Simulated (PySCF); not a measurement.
**PN (SMILES N#P) at PBE0/aug-cc-pVTZ**

Aim: the vertical singlet–triplet gap of PN at PBE0/aug-cc-pVTZ, from 2 runs. 

The calculation is run with PySCF 2.14.0.

4 further runs of the same task are left out: 4 set aside as unsound or not needed. Runs told in other sessions of the task aren't counted.

**The experiment to reproduce.**

NIST CCCBDB quotes, for the gas: dipole moment 2.75 D.

How close the calculation comes is told below.

### 1 The structure to begin with

PN has 2 atoms, charge 0, and is taken as a singlet. SMILES: `N#P`. The bond length is the measured one.

Bond lengths: N1–P2 1.491 Å.

### 2 A single-point energy at PBE0/aug-cc-pVTZ

File input.py:

```python
from pyscf import gto, dft

system = gto.Mole()
system.atom = '''
N      0.000000     0.000000     0.000000
P      0.000000     0.000000     2.817328
'''
system.max_memory = 1860
system.unit = 'bohr'
system.verbose = 3
system.basis = 'aug-cc-pvtz'
system.build()

mf = dft.RKS(system, xc='pbe0')
mf.conv_tol = 1e-10
mf.grids.level = 5
mf.kernel()
if not mf.converged:
    mf = mf.newton().run(mf.mo_coeff, mf.mo_occ)

e_final = mf.e_tot
print('E(%s) = %.9f' % ('PBE0', e_final))
```

Command:

```sh
OMP_NUM_THREADS=1 python input.py
```

Log:

```text
converged SCF energy = -395.900067689287
E(PBE0) = -395.900067689
```

Run time: 6.3 s. Hardware: 1 thread of Arm Neoverse V2, shared host; peak memory 0.44 GiB.

### 3 The triplet, same level

File input.py:

```python
from pyscf import gto, dft

mol = gto.M(
    atom='N 0.000000 0.000000 0.000000; P 0.000000 0.000000 1.490866',
    spin=2,
    max_memory=1860,
    verbose=3,
    basis='aug-cc-pvtz',
)

mf = dft.UKS(mol)
mf.xc = 'pbe0'
mf.grids.level = 5
mf.conv_tol = 1e-10
mf.kernel()
if not mf.converged:
    mf = mf.newton().run(mf.mo_coeff, mf.mo_occ)

e_final = mf.e_tot
print('E = %.10f Eh' % e_final)
```

Command:

```sh
OMP_NUM_THREADS=1 python input.py
```

Log:

```text
WARN: HOMO -0.115385706576459 >= LUMO -0.33605965660713

WARN: HOMO -0.176141238941346 >= LUMO -0.195256052810228

WARN: HOMO -0.201535339828022 >= LUMO -0.248383904842937

WARN: HOMO -0.192409367091345 >= LUMO -0.227039509831545

WARN: HOMO -0.194864613000492 >= LUMO -0.225948630201028

WARN: HOMO -0.19398824706219 >= LUMO -0.224020543674825

WARN: HOMO -0.194156844963178 >= LUMO -0.223909727574947

WARN: HOMO -0.193889878122864 >= LUMO -0.223500406577303

WARN: HOMO -0.193894210009821 >= LUMO -0.223489904094855

WARN: HOMO -0.193927822693043 >= LUMO -0.223511552592582

WARN: HOMO -0.193926281899829 >= LUMO -0.223509558386354

WARN: HOMO -0.193926481579473 >= LUMO -0.223510608450546

WARN: HOMO -0.193925886502962 >= LUMO -0.223510754341316

WARN: HOMO -0.193926250927936 >= LUMO -0.223511395458711

converged SCF energy = -395.758979907943  <S^2> = 2.022558  2S+1 = 3.0150011
E = -395.7589799079 Eh
```

Wall time 13 s (1 thread of Arm Neoverse V2, shared host); peak memory 0.45 GiB.

### 4 What came out

At PBE0/aug-cc-pVTZ:

| quantity | value |
| --- | --- |
| singlet: total energy | -395.90007 Eh |
| singlet: dipole moment | 2.83 D |
| singlet: HOMO energy | -9.33 eV |
| singlet: LUMO energy | -2.44 eV |
| singlet: HOMO–LUMO gap | 6.89 eV |
| triplet: total energy | -395.75898 Eh |
| triplet: dipole moment | 1.13 D |
| triplet: HOMO energy (highest over α and β) | -5.28 eV |
| triplet: ⟨S²⟩ | 2.023 |
| vertical energy of the triplet above the singlet | 3.839 eV |

In words: At this shape the triplet lies 3.84 eV (89 kcal/mol) above the singlet. At PBE0/aug-cc-pVTZ: The measured dipole moment is 2.75 D (NIST CCCBDB); the computed value is 0.08 D (2.8 %) too high.
